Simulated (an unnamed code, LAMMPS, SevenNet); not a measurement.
Rutile SnO2: properties by level of theory

Reference values: lattice constant a 4.737 Å (measured, room temperature, not corrected to a static lattice; as tabulated in Hiroi (2015), arXiv:1503.02262); lattice parameter c 3.186 Å (measured, room temperature, no zero-point or thermal correction; as tabulated in Hiroi (2015), arXiv:1503.02262).

```
level (code)                                 lattice constant a (Å)  lattice parameter c (Å)
-------------------------------------------  ----------------------  -----------------------
ionic model pedone2006 (rigid ions, LAMMPS)                   4.760                    3.169
SevenNet-0                                                    4.829                    3.242
PBE (unnamed code)                                                  4.828                    3.238
PBEsol (unnamed code)                                                 [?]                    3.212
PBE-D3(BJ) (unnamed code)                                           4.794                    3.230
```

### Question
Some entries are withheld; supply them.

### Answer

- PBEsol (unnamed code), lattice constant a (Å): 4.769

Differences from the reference values (errors of the level alone only where the reference is corrected to a static lattice):

| level | lattice constant a (%) | lattice parameter c (%) |
|---|---|---|
| ionic model pedone2006 | +0.49 | -0.53 |
| SevenNet-0 | +1.94 | +1.76 |
| PBE | +1.92 | +1.63 |
| PBEsol | +0.68 | +0.82 |
| PBE-D3(BJ) | +1.20 | +1.38 |

Nearest: lattice constant a, not ranked (reference at room or unstated temperature); lattice parameter c, not ranked (reference at room or unstated temperature). Empirical potentials aren't ranked on values they can be fitted to.

Empirical potentials (ionic model pedone2006) are fitted to chosen data: where that held the value shown, agreement is built in, and what lay outside the fit can be far off. Machine-learned potentials (SevenNet-0) are trained on DFT data: a solid inside that data is no test of them.

The unnamed code's density-functional and Hartree–Fock values are scalar-relativistic unless marked +SOC, with PAW data made under PBE.

Differences are worked out from the printed values.

The computed numbers hold no vibrational or temperature effects.
